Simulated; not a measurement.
# N2H4 (triplet): correlated methods under varied settings at distance N1–H4 along a hydrogen transfer = 1.484 Å

What do other methods and options give for N2H4 (triplet) at this geometry, and how long do they take?

Method: the settings change from run to run; program: unnamed code, Gaussian basis.

8 further runs of the same task are left out: 7 that didn't finish, 1 set aside as unsound or not needed.

### 1 The geometry

The geometry derives from fragments relaxed apart (PBE0/def2-TZVP) and kept rigid, so it is no stationary point. A hydrogen atom is moved between rigid fragments.

6 atoms, charge 0, spin multiplicity 3.

Atoms are counted from 1 here; the program's logs count them from 0.

Bond lengths: N1–H2 1.012 Å, N1–H3 1.012 Å, H4–N5 1.119 Å, N5–H6 1.040 Å. Angles: H2–N1–H3 107.1°, H4–N5–H6 105.0°.

### 2 HF/6-31G

The input, in.yaml:

```yaml
crystal:
  periodic: [false, false, false]
  atoms:
    - {symbol: N, position_ang: [-1.256066, 0.013798, -0.027687]}
    - {symbol: H, position_ang: [-1.553346, 0.981632, -0.027687]}
    - {symbol: H, position_ang: [-1.553345, -0.388500, 0.852572]}
    - {symbol: H, position_ang: [0.227934, 0.013798, -0.027687]}
    - {symbol: N, position_ang: [1.346934, 0.013798, -0.027687]}
    - {symbol: H, position_ang: [1.616016, -0.990428, -0.027687]}
basis:
  gaussian: {orbitals: 6-31G}
magnetization: {spin_polarized: true, initial_magnetization: 2}
hamiltonian: {xc: hf}
scf: {lower_state_search: off}
output: {orbitals: {seedname: orbitals}}
```

The run is started by

```
$ dft run in.yaml --threads 1 --pin off --events-out ev --progress --plain --max-ram 2393MiB
```

The program printed:

```text
Functional definition: HF
  name "HF"
  cite "Fock, Z. Phys. 61, 126 (1930) doi:10.1007/BF01340294"
  parent pbe
  exchange = exact_x
  correlation = 0
these checks for a lower state are left out or cut short: stability, starts, cluster_reference, orbital_swaps, neighbouring_geometries, increment
392 factors; integrals over basis functions are off by at most 2.8e-4 eV
mean field evaluation 1: about -3019.8036 eV, gradient 1.6e1 eV
mean field evaluation 2: about -3019.8019 eV, gradient 1.6e1 eV
mean field evaluation 4: about -3021.5327 eV, gradient 2.5e0 eV
mean field evaluation 8: about -3021.7179 eV, gradient 3.0e-1 eV
mean field evaluation 16: about -3021.7287 eV, gradient 1.9e-6 eV
mean field -3021.72868585 eV, -111.0464810037 hartree, gradient 1.9e-6 eV, S^2 2.028042; 0 other end points of the search recorded, 0 dependent functions left out
reference -3021.72868585 eV, -111.0464810037 hartree; 10, 8 occupied and 16, 18 virtual orbitals, 392 factors
Total energy: -3021.72868585 eV, -111.0464810037 hartree
Checks for a lower state left out: stability, starts, cluster_reference, orbital_swaps, neighbouring_geometries, increment
```

It took 0.12 s on 1 thread of Intel Xeon 6975P-C, shared host.

From the report: ⟨S²⟩ of the determinant 2.028 (pure triplet: 2.00).

### 3 MP2 on UHF/cc-pVDZ

Changes to in.yaml since step 2:

```diff
@@ -10,6 +10,4 @@
 basis:
-  gaussian: {orbitals: 6-31G}
+  gaussian: {orbitals: cc-pVDZ}
 magnetization: {spin_polarized: true, initial_magnetization: 2}
-hamiltonian: {xc: hf}
-scf: {lower_state_search: off}
-output: {orbitals: {seedname: orbitals}}
+correlation: {method: mp2, electrons: valence}
```

Same command.

The program printed:

```text
Functional definition: HF
  name "HF"
  cite "Fock, Z. Phys. 61, 126 (1930) doi:10.1007/BF01340294"
  parent pbe
  exchange = exact_x
  correlation = 0
447 factors; integrals over basis functions are off by at most 1.5e-3 eV
mean field evaluation 1: about -3021.2228 eV, gradient 1.7e1 eV
mean field evaluation 2: about -3021.2647 eV, gradient 1.7e1 eV
mean field evaluation 4: about -3023.2376 eV, gradient 2.9e0 eV
mean field evaluation 8: about -3023.4633 eV, gradient 3.4e-1 eV
mean field evaluation 16: about -3023.4750 eV, gradient 7.4e-5 eV
mean field -3023.47501858 eV, -111.1106575480 hartree, gradient 2.0e-6 eV, S^2 2.028623; 2 other end points of the search recorded, 0 dependent functions left out
2 core orbitals not correlated: weight in the atoms' cores, before any rotation towards them, 1.000 or more for the frozen orbitals, at most 0.000 for the correlated occupied ones
reference -3023.47501858 eV, -111.1106575480 hartree; 8, 6 occupied and 38, 40 virtual orbitals, 447 factors
second order -8.13096487 eV of doubles, -0.00000000 eV of singles
Total energy: -3031.60598345 eV, -111.4094649954 hartree
```

Wall time 0.3 s (1 thread of Intel Xeon 6975P-C, shared host).

From the report: ⟨S²⟩ of the determinant 2.029 (pure triplet: 2.00).

### 4 BCCD(T)/6-31G

Changes to in.yaml since step 3:

```diff
@@ -10,4 +10,6 @@
 basis:
-  gaussian: {orbitals: cc-pVDZ}
+  gaussian: {orbitals: 6-31G, fitting: {mean_field: def2-universal-jkfit}}
 magnetization: {spin_polarized: true, initial_magnetization: 2}
-correlation: {method: mp2, electrons: valence}
+hamiltonian: {xc: {name: B3LYP}}
+correlation: {method: bccd_t, electrons: outside_noble_gas, diis_vectors: 4}
+scf: {omitted_lower_state_checks: [cluster_reference]}
```

Launched as before.

The program printed, cut to the lines that bear on the results:

```text
Functional definition: B3LYP
  name "B3LYP"
  cite "Stephens, Devlin, Chabalowski & Frisch, J. Phys. Chem. 98, 11623 (1994) doi:10.1021/j100096a001"
  cite "Becke, Phys. Rev. A 38, 3098 (1988) doi:10.1103/PhysRevA.38.3098"
  cite "Lee, Yang & Parr, Phys. Rev. B 37, 785 (1988) doi:10.1103/PhysRevB.37.785"
  cite "Vosko, Wilk & Nusair, Can. J. Phys. 58, 1200 (1980) doi:10.1139/p80-159"
[...]
226 factors; integrals over basis functions are off by at most 2.9e-2 eV
[...]
mean field -3039.79514429 eV, -111.7104111054 hartree, gradient 6.7e-6 eV, S^2 2.008796; 0 other end points of the search recorded, 0 dependent functions left out
2 core orbitals not correlated: weight in the atoms' cores, before any rotation towards them, 1.000 or more for the frozen orbitals, at most 0.000 for the correlated occupied ones
reference -3021.16518127 eV, -111.0257725923 hartree; 8, 6 occupied and 16, 18 virtual orbitals, 226 factors
second order -5.43769585 eV of doubles, -0.30882777 eV of singles
cycle   1  -5.91617531 eV  change   -1.7e-1 eV  update   6.9e-2
[...]
cycle  15  -6.21959161 eV  change    7.8e-6 eV  update   1.5e-5
perturbative correction -0.09279728 eV, -0.0034102370 hartree
Total energy: -3027.47757015 eV, -111.2577486050 hartree
Checks for a lower state left out: cluster_reference
```

Wall time 0.69 s (1 thread of Intel Xeon 6975P-C, shared host).

From the report: ⟨S²⟩ of the determinant 2.009 (pure triplet: 2.00); correlation -6.3124 eV; largest double amplitude 0.04.

### 5 BCCD(T) on UHF/cc-pVDZ

Changes to in.yaml since step 4:

```diff
@@ -10,6 +10,5 @@
 basis:
-  gaussian: {orbitals: 6-31G, fitting: {mean_field: def2-universal-jkfit}}
+  gaussian: {orbitals: cc-pVDZ}
 magnetization: {spin_polarized: true, initial_magnetization: 2}
-hamiltonian: {xc: {name: B3LYP}}
-correlation: {method: bccd_t, electrons: outside_noble_gas, diis_vectors: 4}
-scf: {omitted_lower_state_checks: [cluster_reference]}
+correlation: {method: bccd_t, electrons: valence}
+scf: {lower_state_search: off}
```

Launched as before.

The program printed, cut to the lines that bear on the results:

```text
Functional definition: HF
  name "HF"
  cite "Fock, Z. Phys. 61, 126 (1930) doi:10.1007/BF01340294"
  parent pbe
[...]
447 factors; integrals over basis functions are off by at most 1.5e-3 eV
[...]
mean field -3023.47501858 eV, -111.1106575480 hartree, gradient 2.0e-6 eV, S^2 2.028623; 0 other end points of the search recorded, 0 dependent functions left out
2 core orbitals not correlated: weight in the atoms' cores, before any rotation towards them, 1.000 or more for the frozen orbitals, at most 0.000 for the correlated occupied ones
reference -3023.47501858 eV, -111.1106575480 hartree; 8, 6 occupied and 38, 40 virtual orbitals, 447 factors
second order -8.13096487 eV of doubles, -0.00000000 eV of singles
cycle   1  -8.86380818 eV  change   -7.3e-1 eV  update   6.3e-2
[...]
cycle  15  -9.16189694 eV  change    1.2e-5 eV  update   7.8e-6
perturbative correction -0.20642449 eV, -0.0075859600 hartree
Total energy: -3032.84334002 eV, -111.4549370106 hartree
Checks for a lower state left out: stability, starts, cluster_reference, orbital_swaps, neighbouring_geometries, increment
```

Run time: 1.9 s. Hardware: 1 thread of Intel Xeon 6975P-C, shared host.

From the report: ⟨S²⟩ of the determinant 2.029 (pure triplet: 2.00); correlation -9.3683 eV; largest double amplitude 0.03.

### 6 The runs in one table

Where basis and cores are those of an earlier UCCSDT(Q)/cc-pVDZ run (-3032.8825 eV), and the state is the same kind, the miss against it is given.

| level | correlated | functions | energy (eV) | from UCCSDT(Q) (meV) | time |
| --- | --- | --- | --- | --- | --- |
| HF/6-31G |  | 26 | -3021.7287 |  | 0.12 s |
| MP2 on UHF/cc-pVDZ | valence | 48 | -3031.6060 | 1276.6 | 0.3 s |
| BCCD(T)/6-31G (on B3LYP orbitals) | outside noble gas | 26 | -3027.4776 |  | 0.69 s |
| BCCD(T) on UHF/cc-pVDZ | valence | 48 | -3032.8433 | 39.2 | 1.9 s |

### 7 Results

| quantity | value |
| --- | --- |
| runs | 4 |
| quickest | HF/6-31G, 0.12 s |
| slowest | BCCD(T) on UHF/cc-pVDZ, 1.9 s |

**Reading.** Total energies in different bases, with other cores or another treatment of relativity can't be set against each other. BCCD(T) on UHF/cc-pVDZ took 16 times as long as HF/6-31G; the jobs differ in more than the method. Among the correlated runs with a miss given, it spans +39 to +1277 meV.
